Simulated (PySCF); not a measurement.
# CCSD(T)/STO-6G run of CH3Cl (chloromethane)

Aim: the vertical ionisation energy of CH3Cl (chloromethane) at CCSD(T)/STO-6G, from 2 runs. The job is set up through a Python script.

Program for the calculation: PySCF 2.14.0.

8 further runs of the same task are left out: 8 set aside as unsound or not needed.

**The experiment to reproduce.**

NIST CCCBDB quotes, for the gas: vertical ionisation energy 11.29 eV.

How close the calculation comes is told below.

### Step 1. Starting point

CH3Cl: 5 atoms, total charge 0, spin state singlet. As SMILES, `CCl`. Geometry: relaxed at PBE0-D4/def2-TZVP.

Bond lengths: C1–Cl2 1.773 Å, C1–H3 1.087 Å, C1–H4 1.088 Å, C1–H5 1.088 Å. Angles: Cl2–C1–H3 108.7°, Cl2–C1–H4 108.7°, Cl2–C1–H5 108.6°, H3–C1–H4 110.3°, H3–C1–H5 110.3°, H4–C1–H5 110.3°.

### Step 2. The energy at CCSD(T)/STO-6G

Input file mol.xyz:

```xyz
5
CH3Cl
C     -0.120900     0.010000     0.051300
Cl     1.469400    -0.290800    -0.672500
H     -0.284800    -0.715400     0.844700
H     -0.880000    -0.097100    -0.720100
H     -0.133800     1.019700     0.455100
```

Input file calc.py:

```python
from pyscf import gto, cc

mol = gto.Mole()
mol.atom = 'mol.xyz'
mol.verbose = 3
mol.basis = 'sto-6g'
mol.max_memory = 1860
mol.build()

hf = mol.RHF()
hf.conv_tol = 1e-10
hf.kernel()
if not hf.converged:
    hf = hf.newton().run(hf.mo_coeff, hf.mo_occ)

mycc = cc.CCSD(hf, frozen=6)
mycc.kernel()
e_t = mycc.ccsd_t()
energy = mycc.e_tot + e_t
print('E(%s) = %.9f' % ('CCSD(T)', energy))
```

The run is started by

```sh
OMP_NUM_THREADS=1 python calc.py
```

Output:

```text
converged SCF energy = -497.510353713781
E(CCSD) = -497.5960510256267  E_corr = -0.08569731184571955
CCSD(T) correction = -0.000429928805640291
E(CCSD(T)) = -497.596480954
```

Run time: 1.4 s. Hardware: 1 thread of Arm Neoverse N1, shared host; peak memory 0.12 GiB.

### Step 3. The doublet cation at the same level

Input file run.py:

```python
from pyscf import gto, scf, cc

molecule = gto.M(
    atom=[
    ('C', (-0.120900, 0.010000, 0.051300)),
    ('Cl', (1.469400, -0.290800, -0.672500)),
    ('H', (-0.284800, -0.715400, 0.844700)),
    ('H', (-0.880000, -0.097100, -0.720100)),
    ('H', (-0.133800, 1.019700, 0.455100)),
],
    verbose=3,
    max_memory=1860,
    basis='sto-6g',
    spin=1,
    charge=1,
)

hf = scf.UHF(molecule)
hf.conv_tol = 1e-10
hf.kernel()
if not hf.converged:
    hf = hf.newton().run(hf.mo_coeff, hf.mo_occ)

mycc = cc.CCSD(hf, frozen=6)
mycc.kernel()
e_t = mycc.ccsd_t()
e_tot = mycc.e_tot + e_t
print('E = %.10f Eh' % e_tot)
```

The run is started by

```sh
OMP_NUM_THREADS=1 python run.py
```

Output:

```text
converged SCF energy = -497.152966365281  <S^2> = 0.75287369  2S+1 = 2.0028716
E(UCCSD) = -497.2347107449483  E_corr = -0.08174437966685691
UCCSD(T) correction = -0.000599580582542275
E = -497.2353103255 Eh
```

Wall time 1.3 s (1 thread of Arm Neoverse N1, shared host); peak memory 0.1 GiB.

### Step 4. What came out

Level: CCSD(T)/STO-6G, 6 core orbitals frozen.

| quantity | value |
| --- | --- |
| singlet CH3Cl: total energy | -497.59648 Eh |
| singlet CH3Cl: dipole moment (Hartree–Fock density) | 2.26 D |
| singlet CH3Cl: HOMO energy (Hartree–Fock orbitals) | -10.48 eV |
| singlet CH3Cl: LUMO energy (Hartree–Fock orbitals) | 10.13 eV |
| singlet CH3Cl: HOMO–LUMO gap (Hartree–Fock orbitals) | 20.61 eV |
| singlet CH3Cl: correlation energy (6 core orbitals frozen) | -86.1 mEh |
| singlet CH3Cl: (T) correction | -0.43 mEh |
| singlet CH3Cl: T1 diagnostic | 0.005 |
| doublet cation: total energy | -497.23531 Eh |
| doublet cation: HOMO energy (Hartree–Fock orbitals) (highest over α and β) | -20.88 eV |
| doublet cation: LUMO energy (Hartree–Fock orbitals) (lowest over α and β) | -8.94 eV |
| doublet cation: correlation energy (6 core orbitals frozen) | -82.3 mEh |
| doublet cation: (T) correction | -0.60 mEh |
| doublet cation: ⟨S²⟩ of the reference determinant | 0.753 |
| doublet cation: T1 diagnostic | 0.015 |
| vertical ionisation energy (to the doublet cation) | 9.828 eV |

In words: Removing an electron at fixed nuclei costs 9.83 eV (227 kcal/mol). The measured vertical value is 11.29 eV (NIST CCCBDB): this level is 1.46 eV (13 %) too low. In a minimal basis such a difference can be off by several eV, whatever the method. Mulliken charges (singlet CH3Cl) of the mean-field density run from -0.16 on Cl2 to +0.10 on H3; they depend strongly on the basis. The triples (singlet CH3Cl) make up 0.5 % of the correlation energy. The triples (doublet cation) make up 0.7 % of the correlation energy.
